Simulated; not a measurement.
# BH3Cl (doublet): B3LYP, wB97M-V, B2PLYP over a scan of the distance Cl1–H2 along a hydrogen transfer, cc-pVDZ, part 2 of 3

Gaussian basis; cc-pVDZ, all electrons in the functionals, frozen cores in the correlation of double hybrids and RPA.

### Step 13. wB97M-V, 1.324 Å

in.yaml reads:

```yaml
crystal:
  periodic: [false, false, false]
  atoms:
    - {symbol: Cl, position_ang: [-0.766952, 0.000000, 0.000000]}
    - {symbol: H, position_ang: [0.557048, 0.000000, 0.000000]}
    - {symbol: B, position_ang: [1.996048, 0.000000, 0.000000]}
    - {symbol: H, position_ang: [2.505121, 0.000000, 1.077008]}
    - {symbol: H, position_ang: [2.505121, 0.000000, -1.077008]}
basis:
  gaussian: {orbitals: cc-pVDZ}
magnetization: {spin_polarized: true, initial_magnetization: 1}
hamiltonian: {xc: {name: wB97M-V}}
output: {forces: true, orbitals: {seedname: orbitals}}
```

On the command line:

```bash
> dft run in.yaml --threads 1 --pin off --events-out ev --progress --plain --max-ram 2393MiB
```

Standard output:

```text
Functional definition: wB97M-V
  name "wB97M-V"
  cite "Mardirossian & Head-Gordon, J. Chem. Phys. 144, 214110 (2016) doi:10.1063/1.4952647"
  cite "Becke, J. Chem. Phys. 107, 8554 (1997) doi:10.1063/1.475007"
  cite "Vydrov & Van Voorhis, J. Chem. Phys. 133, 244103 (2010) doi:10.1063/1.3521275"
  # Of w^i u^j: cxij and so on, Table III.
  parameter omega = 0.3/bohr
  parameter cx = 0.15
  parameter cx01 = 1.007
  parameter cx10 = 0.259
  parameter css00 = 0.443
  parameter css04 = -1.437
  parameter css10 = -4.535
  parameter css20 = -3.390
  parameter css43 = 4.278
  parameter cos00 = 1.000
  parameter cos10 = 1.358
  parameter cos20 = 2.924
  parameter cos21 = -8.812
  parameter cos60 = -1.390
  parameter cos61 = 9.142
  parameter b = 6.0
  parameter c = 0.01
  gx(w, u) = 1 - cx + cx01*u + cx10*w
  gss(w, u) = css00 + css04*u^4 + css10*w + css20*w^2 + css43*w^4*u^3
  gos(w, u) = cos00 + cos10*w + (cos20 + cos21*u)*w^2 + (cos60 + cos61*u)*w^6
  exchange = spin_sum(e_x_unif_sr(omega)*gx(b97_w, b97_u_x)) + cx*exact_x_sr(omega) + exact_x_lr(omega)
  correlation = spin_sum(e_c_pw_mod_same_spin*gss(b97_w, b97_u_same))
      + integral(e_c_pw_mod_opposite_spin*gos(b97_w_opposite, b97_u_opposite)) + vv10(b, c)
457 factors; integrals over basis functions are off by at most 9.7e-4 eV
146 factors; integrals over basis functions are off by at most 1.9e-5 eV
mean field evaluation 1: about -13242.6235 eV, gradient 7.6e0 eV
mean field evaluation 2: about -13242.9569 eV, gradient 4.4e0 eV
mean field evaluation 4: about -13243.0655 eV, gradient 1.7e-1 eV
mean field evaluation 8: about -13243.1173 eV, gradient 2.1e-2 eV
mean field evaluation 16: about -13242.2325 eV, gradient 4.1e0 eV
mean field -13243.11730519 eV, -486.6755844583 hartree, gradient 7.7e-5 eV, S^2 0.752480; 1 other end points of the search recorded, 0 dependent functions left out
the calculation of the forces begins
reference -13243.11733661 eV, -486.6755856132 hartree; 13, 12 occupied and 34, 35 virtual orbitals, 457 factors
Total energy: -13243.11733661 eV, -486.6755856132 hartree
Atom 0 at    -0.766952     0.000000     0.000000 Å, force    -3.311108    -0.000000    -0.000000 eV/Å
Atom 1 at     0.557048     0.000000     0.000000 Å, force     2.193910     0.000000     0.000000 eV/Å
Atom 2 at     1.996048     0.000000     0.000000 Å, force     1.052021    -0.000000    -0.000000 eV/Å
Atom 3 at     2.505121     0.000000     1.077008 Å, force     0.032588     0.000000     0.126918 eV/Å
Atom 4 at     2.505121     0.000000    -1.077008 Å, force     0.032588    -0.000000    -0.126918 eV/Å
Dipole moment:     0.506106     0.000000    -0.000000 e Å
```

It took 7 s on 1 thread of Arm Neoverse V1, shared host.

From the report: ⟨S²⟩ of the determinant 0.752 (pure doublet: 0.75).

From 1.279 Å: -2.7 kcal/mol.

### Step 14. wB97M-V, 1.369 Å

in.yaml reads:

```yaml
crystal:
  periodic: [false, false, false]
  atoms:
    - {symbol: Cl, position_ang: [-0.767873, 0.000000, 0.000000]}
    - {symbol: H, position_ang: [0.601127, 0.000000, 0.000000]}
    - {symbol: B, position_ang: [1.995127, 0.000000, 0.000000]}
    - {symbol: H, position_ang: [2.504200, 0.000000, 1.077008]}
    - {symbol: H, position_ang: [2.504201, 0.000000, -1.077008]}
basis:
  gaussian: {orbitals: cc-pVDZ}
magnetization: {spin_polarized: true, initial_magnetization: 1}
hamiltonian: {xc: {name: wB97M-V}}
output: {orbitals: {seedname: orbitals}}
```

Same command.

Standard output (excerpt; [...] marks lines left out):

```text
Functional definition: wB97M-V
  name "wB97M-V"
  cite "Mardirossian & Head-Gordon, J. Chem. Phys. 144, 214110 (2016) doi:10.1063/1.4952647"
  cite "Becke, J. Chem. Phys. 107, 8554 (1997) doi:10.1063/1.475007"
  cite "Vydrov & Van Voorhis, J. Chem. Phys. 133, 244103 (2010) doi:10.1063/1.3521275"
  # Of w^i u^j: cxij and so on, Table III.
[...]
  gx(w, u) = 1 - cx + cx01*u + cx10*w
[...]
455 factors; integrals over basis functions are off by at most 1.3e-3 eV
146 factors; integrals over basis functions are off by at most 2.0e-5 eV
[...]
mean field -13243.20175606 eV, -486.6786879707 hartree, gradient 2.3e-5 eV, S^2 0.752744; 0 other end points of the search recorded, 0 dependent functions left out
reference -13243.20178749 eV, -486.6786891256 hartree; 13, 12 occupied and 34, 35 virtual orbitals, 455 factors
Total energy: -13243.20178749 eV, -486.6786891256 hartree
```

Run time: 6 s. Hardware: 1 thread of Arm Neoverse V1, shared host.

From the report: ⟨S²⟩ of the determinant 0.753 (pure doublet: 0.75).

From 1.279 Å: -4.7 kcal/mol.

### Step 15. wB97M-V, 1.413 Å

in.yaml reads:

```yaml
crystal:
  periodic: [false, false, false]
  atoms:
    - {symbol: Cl, position_ang: [-0.768772, 0.000000, 0.000000]}
    - {symbol: H, position_ang: [0.644228, 0.000000, 0.000000]}
    - {symbol: B, position_ang: [1.994228, 0.000000, 0.000000]}
    - {symbol: H, position_ang: [2.503301, 0.000000, 1.077008]}
    - {symbol: H, position_ang: [2.503301, 0.000000, -1.077008]}
basis:
  gaussian: {orbitals: cc-pVDZ}
magnetization: {spin_polarized: true, initial_magnetization: 1}
hamiltonian: {xc: {name: wB97M-V}}
output: {orbitals: {seedname: orbitals}}
```

The command is unchanged.

Standard output (excerpt; [...] marks lines left out):

```text
Functional definition: wB97M-V
  name "wB97M-V"
  cite "Mardirossian & Head-Gordon, J. Chem. Phys. 144, 214110 (2016) doi:10.1063/1.4952647"
  cite "Becke, J. Chem. Phys. 107, 8554 (1997) doi:10.1063/1.475007"
  cite "Vydrov & Van Voorhis, J. Chem. Phys. 133, 244103 (2010) doi:10.1063/1.3521275"
  # Of w^i u^j: cxij and so on, Table III.
[...]
  gx(w, u) = 1 - cx + cx01*u + cx10*w
[...]
455 factors; integrals over basis functions are off by at most 1.2e-3 eV
146 factors; integrals over basis functions are off by at most 2.1e-5 eV
[...]
mean field -13243.26125570 eV, -486.6808745420 hartree, gradient 2.2e-5 eV, S^2 0.752914; 0 other end points of the search recorded, 0 dependent functions left out
reference -13243.26128712 eV, -486.6808756967 hartree; 13, 12 occupied and 34, 35 virtual orbitals, 455 factors
Total energy: -13243.26128712 eV, -486.6808756967 hartree
```

Run time: 6 s. Hardware: 1 thread of Arm Neoverse V1, shared host.

From the report: ⟨S²⟩ of the determinant 0.753 (pure doublet: 0.75).

From 1.279 Å: -6.0 kcal/mol.

### Step 16. wB97M-V, 1.458 Å

in.yaml reads:

```yaml
crystal:
  periodic: [false, false, false]
  atoms:
    - {symbol: Cl, position_ang: [-0.769693, 0.000000, 0.000000]}
    - {symbol: H, position_ang: [0.688307, 0.000000, 0.000000]}
    - {symbol: B, position_ang: [1.993307, 0.000000, 0.000000]}
    - {symbol: H, position_ang: [2.502380, 0.000000, 1.077008]}
    - {symbol: H, position_ang: [2.502380, 0.000000, -1.077008]}
basis:
  gaussian: {orbitals: cc-pVDZ}
magnetization: {spin_polarized: true, initial_magnetization: 1}
hamiltonian: {xc: {name: wB97M-V}}
output: {orbitals: {seedname: orbitals}}
```

Launched as before.

Standard output (excerpt; [...] marks lines left out):

```text
Functional definition: wB97M-V
  name "wB97M-V"
  cite "Mardirossian & Head-Gordon, J. Chem. Phys. 144, 214110 (2016) doi:10.1063/1.4952647"
  cite "Becke, J. Chem. Phys. 107, 8554 (1997) doi:10.1063/1.475007"
  cite "Vydrov & Van Voorhis, J. Chem. Phys. 133, 244103 (2010) doi:10.1063/1.3521275"
  # Of w^i u^j: cxij and so on, Table III.
[...]
  gx(w, u) = 1 - cx + cx01*u + cx10*w
[...]
455 factors; integrals over basis functions are off by at most 1.2e-3 eV
146 factors; integrals over basis functions are off by at most 2.2e-5 eV
[...]
mean field -13243.30175905 eV, -486.6823630128 hartree, gradient 2.2e-5 eV, S^2 0.752972; 0 other end points of the search recorded, 0 dependent functions left out
reference -13243.30179047 eV, -486.6823641674 hartree; 13, 12 occupied and 34, 35 virtual orbitals, 455 factors
Total energy: -13243.30179047 eV, -486.6823641674 hartree
```

Wall time 6 s (1 thread of Arm Neoverse V1, shared host).

From the report: ⟨S²⟩ of the determinant 0.753 (pure doublet: 0.75).

From 1.279 Å: -7.0 kcal/mol.

### Step 17. wB97M-V, 1.503 Å

in.yaml reads:

```yaml
crystal:
  periodic: [false, false, false]
  atoms:
    - {symbol: Cl, position_ang: [-0.770613, 0.000000, 0.000000]}
    - {symbol: H, position_ang: [0.732387, 0.000000, 0.000000]}
    - {symbol: B, position_ang: [1.992387, 0.000000, 0.000000]}
    - {symbol: H, position_ang: [2.501460, 0.000000, 1.077008]}
    - {symbol: H, position_ang: [2.501460, 0.000000, -1.077008]}
basis:
  gaussian: {orbitals: cc-pVDZ}
magnetization: {spin_polarized: true, initial_magnetization: 1}
hamiltonian: {xc: {name: wB97M-V}}
output: {forces: true, orbitals: {seedname: orbitals}}
```

Same command.

Standard output:

```text
Functional definition: wB97M-V
  name "wB97M-V"
  cite "Mardirossian & Head-Gordon, J. Chem. Phys. 144, 214110 (2016) doi:10.1063/1.4952647"
  cite "Becke, J. Chem. Phys. 107, 8554 (1997) doi:10.1063/1.475007"
  cite "Vydrov & Van Voorhis, J. Chem. Phys. 133, 244103 (2010) doi:10.1063/1.3521275"
  # Of w^i u^j: cxij and so on, Table III.
  parameter omega = 0.3/bohr
  parameter cx = 0.15
  parameter cx01 = 1.007
  parameter cx10 = 0.259
  parameter css00 = 0.443
  parameter css04 = -1.437
  parameter css10 = -4.535
  parameter css20 = -3.390
  parameter css43 = 4.278
  parameter cos00 = 1.000
  parameter cos10 = 1.358
  parameter cos20 = 2.924
  parameter cos21 = -8.812
  parameter cos60 = -1.390
  parameter cos61 = 9.142
  parameter b = 6.0
  parameter c = 0.01
  gx(w, u) = 1 - cx + cx01*u + cx10*w
  gss(w, u) = css00 + css04*u^4 + css10*w + css20*w^2 + css43*w^4*u^3
  gos(w, u) = cos00 + cos10*w + (cos20 + cos21*u)*w^2 + (cos60 + cos61*u)*w^6
  exchange = spin_sum(e_x_unif_sr(omega)*gx(b97_w, b97_u_x)) + cx*exact_x_sr(omega) + exact_x_lr(omega)
  correlation = spin_sum(e_c_pw_mod_same_spin*gss(b97_w, b97_u_same))
      + integral(e_c_pw_mod_opposite_spin*gos(b97_w_opposite, b97_u_opposite)) + vv10(b, c)
455 factors; integrals over basis functions are off by at most 1.3e-3 eV
146 factors; integrals over basis functions are off by at most 2.3e-5 eV
mean field evaluation 1: about -13242.7650 eV, gradient 7.6e0 eV
mean field evaluation 2: about -13243.1270 eV, gradient 4.8e0 eV
mean field evaluation 4: about -13243.2678 eV, gradient 2.8e-1 eV
mean field evaluation 8: about -13243.3203 eV, gradient 2.8e-2 eV
mean field evaluation 16: about -13243.3203 eV, gradient 2.1e-5 eV
mean field -13243.32032336 eV, -486.6830452385 hartree, gradient 2.1e-5 eV, S^2 0.752918; 0 other end points of the search recorded, 0 dependent functions left out
the calculation of the forces begins
reference -13243.32035477 eV, -486.6830463930 hartree; 13, 12 occupied and 34, 35 virtual orbitals, 455 factors
Total energy: -13243.32035477 eV, -486.6830463930 hartree
Atom 0 at    -0.770613     0.000000     0.000000 Å, force    -1.622435    -0.000000    -0.000000 eV/Å
Atom 1 at     0.732387     0.000000     0.000000 Å, force     0.135511     0.000000     0.000000 eV/Å
Atom 2 at     1.992387     0.000000     0.000000 Å, force     1.285071    -0.000000    -0.000000 eV/Å
Atom 3 at     2.501460     0.000000     1.077008 Å, force     0.100927     0.000000     0.063177 eV/Å
Atom 4 at     2.501460     0.000000    -1.077008 Å, force     0.100927    -0.000000    -0.063177 eV/Å
Dipole moment:     0.508977     0.000000     0.000000 e Å
```

Wall time 7 s (1 thread of Arm Neoverse V1, shared host).

From the report: ⟨S²⟩ of the determinant 0.753 (pure doublet: 0.75).

From 1.279 Å: -7.4 kcal/mol.

### Step 18. wB97M-V, 1.548 Å

in.yaml reads:

```yaml
crystal:
  periodic: [false, false, false]
  atoms:
    - {symbol: Cl, position_ang: [-0.771533, 0.000000, 0.000000]}
    - {symbol: H, position_ang: [0.776467, 0.000000, 0.000000]}
    - {symbol: B, position_ang: [1.991467, 0.000000, 0.000000]}
    - {symbol: H, position_ang: [2.500540, 0.000000, 1.077008]}
    - {symbol: H, position_ang: [2.500540, 0.000000, -1.077008]}
basis:
  gaussian: {orbitals: cc-pVDZ}
magnetization: {spin_polarized: true, initial_magnetization: 1}
hamiltonian: {xc: {name: wB97M-V}}
output: {forces: true, orbitals: {seedname: orbitals}}
```

Launched as before.

Standard output:

```text
Functional definition: wB97M-V
  name "wB97M-V"
  cite "Mardirossian & Head-Gordon, J. Chem. Phys. 144, 214110 (2016) doi:10.1063/1.4952647"
  cite "Becke, J. Chem. Phys. 107, 8554 (1997) doi:10.1063/1.475007"
  cite "Vydrov & Van Voorhis, J. Chem. Phys. 133, 244103 (2010) doi:10.1063/1.3521275"
  # Of w^i u^j: cxij and so on, Table III.
  parameter omega = 0.3/bohr
  parameter cx = 0.15
  parameter cx01 = 1.007
  parameter cx10 = 0.259
  parameter css00 = 0.443
  parameter css04 = -1.437
  parameter css10 = -4.535
  parameter css20 = -3.390
  parameter css43 = 4.278
  parameter cos00 = 1.000
  parameter cos10 = 1.358
  parameter cos20 = 2.924
  parameter cos21 = -8.812
  parameter cos60 = -1.390
  parameter cos61 = 9.142
  parameter b = 6.0
  parameter c = 0.01
  gx(w, u) = 1 - cx + cx01*u + cx10*w
  gss(w, u) = css00 + css04*u^4 + css10*w + css20*w^2 + css43*w^4*u^3
  gos(w, u) = cos00 + cos10*w + (cos20 + cos21*u)*w^2 + (cos60 + cos61*u)*w^6
  exchange = spin_sum(e_x_unif_sr(omega)*gx(b97_w, b97_u_x)) + cx*exact_x_sr(omega) + exact_x_lr(omega)
  correlation = spin_sum(e_c_pw_mod_same_spin*gss(b97_w, b97_u_same))
      + integral(e_c_pw_mod_opposite_spin*gos(b97_w_opposite, b97_u_opposite)) + vv10(b, c)
455 factors; integrals over basis functions are off by at most 1.5e-3 eV
146 factors; integrals over basis functions are off by at most 2.4e-5 eV
mean field evaluation 1: about -13242.7446 eV, gradient 7.4e0 eV
mean field evaluation 2: about -13243.1159 eV, gradient 4.8e0 eV
mean field evaluation 4: about -13243.2581 eV, gradient 3.1e-1 eV
mean field evaluation 8: about -13243.3115 eV, gradient 2.7e-2 eV
mean field evaluation 16: about -13243.3115 eV, gradient 2.0e-5 eV
mean field -13243.31154868 eV, -486.6827227749 hartree, gradient 2.0e-5 eV, S^2 0.752777; 0 other end points of the search recorded, 0 dependent functions left out
the calculation of the forces begins
reference -13243.31158009 eV, -486.6827239293 hartree; 13, 12 occupied and 34, 35 virtual orbitals, 455 factors
Total energy: -13243.31158009 eV, -486.6827239293 hartree
Atom 0 at    -0.771533     0.000000     0.000000 Å, force    -1.453310    -0.000000    -0.000000 eV/Å
Atom 1 at     0.776467     0.000000     0.000000 Å, force    -0.558327     0.000000     0.000000 eV/Å
Atom 2 at     1.991467     0.000000     0.000000 Å, force     1.743299    -0.000000    -0.000000 eV/Å
Atom 3 at     2.500540     0.000000     1.077008 Å, force     0.134169     0.000000     0.047024 eV/Å
Atom 4 at     2.500540     0.000000    -1.077008 Å, force     0.134169    -0.000000    -0.047024 eV/Å
Dipole moment:     0.485568     0.000000     0.000000 e Å
```

Wall time 7 s (1 thread of Arm Neoverse V1, shared host).

From the report: ⟨S²⟩ of the determinant 0.753 (pure doublet: 0.75).

From 1.279 Å: -7.2 kcal/mol.

### Step 19. wB97M-V, 1.593 Å

in.yaml reads:

```yaml
crystal:
  periodic: [false, false, false]
  atoms:
    - {symbol: Cl, position_ang: [-0.772453, 0.000000, 0.000000]}
    - {symbol: H, position_ang: [0.820547, 0.000000, 0.000000]}
    - {symbol: B, position_ang: [1.990547, 0.000000, 0.000000]}
    - {symbol: H, position_ang: [2.499620, 0.000000, 1.077008]}
    - {symbol: H, position_ang: [2.499620, 0.000000, -1.077008]}
basis:
  gaussian: {orbitals: cc-pVDZ}
magnetization: {spin_polarized: true, initial_magnetization: 1}
hamiltonian: {xc: {name: wB97M-V}}
output: {forces: true, orbitals: {seedname: orbitals}}
```

Same command.

Standard output:

```text
Functional definition: wB97M-V
  name "wB97M-V"
  cite "Mardirossian & Head-Gordon, J. Chem. Phys. 144, 214110 (2016) doi:10.1063/1.4952647"
  cite "Becke, J. Chem. Phys. 107, 8554 (1997) doi:10.1063/1.475007"
  cite "Vydrov & Van Voorhis, J. Chem. Phys. 133, 244103 (2010) doi:10.1063/1.3521275"
  # Of w^i u^j: cxij and so on, Table III.
  parameter omega = 0.3/bohr
  parameter cx = 0.15
  parameter cx01 = 1.007
  parameter cx10 = 0.259
  parameter css00 = 0.443
  parameter css04 = -1.437
  parameter css10 = -4.535
  parameter css20 = -3.390
  parameter css43 = 4.278
  parameter cos00 = 1.000
  parameter cos10 = 1.358
  parameter cos20 = 2.924
  parameter cos21 = -8.812
  parameter cos60 = -1.390
  parameter cos61 = 9.142
  parameter b = 6.0
  parameter c = 0.01
  gx(w, u) = 1 - cx + cx01*u + cx10*w
  gss(w, u) = css00 + css04*u^4 + css10*w + css20*w^2 + css43*w^4*u^3
  gos(w, u) = cos00 + cos10*w + (cos20 + cos21*u)*w^2 + (cos60 + cos61*u)*w^6
  exchange = spin_sum(e_x_unif_sr(omega)*gx(b97_w, b97_u_x)) + cx*exact_x_sr(omega) + exact_x_lr(omega)
  correlation = spin_sum(e_c_pw_mod_same_spin*gss(b97_w, b97_u_same))
      + integral(e_c_pw_mod_opposite_spin*gos(b97_w_opposite, b97_u_opposite)) + vv10(b, c)
455 factors; integrals over basis functions are off by at most 1.6e-3 eV
147 factors; integrals over basis functions are off by at most 2.5e-5 eV
mean field evaluation 1: about -13242.6934 eV, gradient 7.2e0 eV
mean field evaluation 2: about -13243.0725 eV, gradient 4.7e0 eV
mean field evaluation 4: about -13243.2123 eV, gradient 3.4e-1 eV
mean field evaluation 8: about -13243.2666 eV, gradient 2.5e-2 eV
mean field evaluation 16: about -13243.2666 eV, gradient 1.9e-5 eV
mean field -13243.26660951 eV, -486.6810712910 hartree, gradient 1.9e-5 eV, S^2 0.752587; 0 other end points of the search recorded, 0 dependent functions left out
the calculation of the forces begins
reference -13243.26664092 eV, -486.6810724454 hartree; 13, 12 occupied and 34, 35 virtual orbitals, 455 factors
Total energy: -13243.26664092 eV, -486.6810724454 hartree
Atom 0 at    -0.772453     0.000000     0.000000 Å, force    -1.319807     0.000000    -0.000000 eV/Å
Atom 1 at     0.820547     0.000000     0.000000 Å, force    -1.482986    -0.000000     0.000000 eV/Å
Atom 2 at     1.990547     0.000000     0.000000 Å, force     2.458929    -0.000000     0.000000 eV/Å
Atom 3 at     2.499620     0.000000     1.077008 Å, force     0.171932     0.000000     0.031667 eV/Å
Atom 4 at     2.499620     0.000000    -1.077008 Å, force     0.171932    -0.000000    -0.031667 eV/Å
Dipole moment:     0.454750    -0.000000     0.000000 e Å
```

Run time: 7 s. Hardware: 1 thread of Arm Neoverse V1, shared host.

From the report: ⟨S²⟩ of the determinant 0.753 (pure doublet: 0.75).

From 1.279 Å: -6.1 kcal/mol.

### Step 20. B2PLYP, 1.189 Å

in.yaml reads:

```yaml
crystal:
  periodic: [false, false, false]
  atoms:
    - {symbol: Cl, position_ang: [-0.764192, 0.000000, 0.000000]}
    - {symbol: H, position_ang: [0.424808, 0.000000, 0.000000]}
    - {symbol: B, position_ang: [1.998808, 0.000000, 0.000000]}
    - {symbol: H, position_ang: [2.507882, 0.000000, 1.077008]}
    - {symbol: H, position_ang: [2.507882, 0.000000, -1.077008]}
basis:
  gaussian: {orbitals: cc-pVDZ}
magnetization: {spin_polarized: true, initial_magnetization: 1}
hamiltonian: {xc: {name: B2PLYP}}
correlation: {electrons: outside_noble_gas}
```

The command is unchanged.

Standard output (excerpt; [...] marks lines left out):

```text
Functional definition: B2PLYP
  name "B2PLYP"
  cite "Grimme, J. Chem. Phys. 124, 034108 (2006) doi:10.1063/1.2148954"
  cite "Becke, Phys. Rev. A 38, 3098 (1988) doi:10.1103/PhysRevA.38.3098"
  cite "Lee, Yang & Parr, Phys. Rev. B 37, 785 (1988) doi:10.1103/PhysRevB.37.785"
[...]
456 factors; integrals over basis functions are off by at most 1.2e-3 eV
[...]
mean field -13237.15019963 eV, -486.4562973737 hartree, gradient 1.9e-6 eV, S^2 0.754571; 2 other end points of the search recorded, 0 dependent functions left out
6 core orbitals not correlated: weight in the atoms' cores, before any rotation towards them, 1.000 or more for the frozen orbitals, at most 0.000 for the correlated occupied ones
reference -13237.15032746 eV, -486.4563020715 hartree; 7, 6 occupied and 34, 35 virtual orbitals, 456 factors
second order -7.38911319 eV of doubles, -0.00000000 eV of singles
Total energy: -13239.14538802 eV, -486.5296191948 hartree
```

Wall time 1.9 s (1 thread of Arm Neoverse V1, shared host).

From the report: ⟨S²⟩ of the determinant 0.755 (pure doublet: 0.75).

### Step 21. B2PLYP, 1.279 Å

in.yaml reads:

```yaml
crystal:
  periodic: [false, false, false]
  atoms:
    - {symbol: Cl, position_ang: [-0.766028, 0.000000, 0.000000]}
    - {symbol: H, position_ang: [0.512772, 0.000000, 0.000000]}
    - {symbol: B, position_ang: [1.996972, 0.000000, 0.000000]}
    - {symbol: H, position_ang: [2.506045, 0.000000, 1.077008]}
    - {symbol: H, position_ang: [2.506045, 0.000000, -1.077008]}
basis:
  gaussian: {orbitals: cc-pVDZ}
magnetization: {spin_polarized: true, initial_magnetization: 1}
hamiltonian: {xc: {name: B2PLYP}}
correlation: {electrons: outside_noble_gas}
```

Launched as before.

Standard output (excerpt; [...] marks lines left out):

```text
Functional definition: B2PLYP
  name "B2PLYP"
  cite "Grimme, J. Chem. Phys. 124, 034108 (2006) doi:10.1063/1.2148954"
  cite "Becke, Phys. Rev. A 38, 3098 (1988) doi:10.1103/PhysRevA.38.3098"
  cite "Lee, Yang & Parr, Phys. Rev. B 37, 785 (1988) doi:10.1103/PhysRevB.37.785"
[...]
457 factors; integrals over basis functions are off by at most 9.8e-4 eV
[...]
mean field -13237.52163872 eV, -486.4699475085 hartree, gradient 3.3e-6 eV, S^2 0.756399; 2 other end points of the search recorded, 0 dependent functions left out
6 core orbitals not correlated: weight in the atoms' cores, before any rotation towards them, 1.000 or more for the frozen orbitals, at most 0.000 for the correlated occupied ones
reference -13237.52176611 eV, -486.4699521901 hartree; 7, 6 occupied and 34, 35 virtual orbitals, 457 factors
second order -7.46092015 eV of doubles, -0.00000000 eV of singles
Total energy: -13239.53621455 eV, -486.5439818048 hartree
```

It took 1.9 s on 1 thread of Arm Neoverse V1, shared host.

From the report: ⟨S²⟩ of the determinant 0.756 (pure doublet: 0.75).

(Part 2 of 3 ends here.)
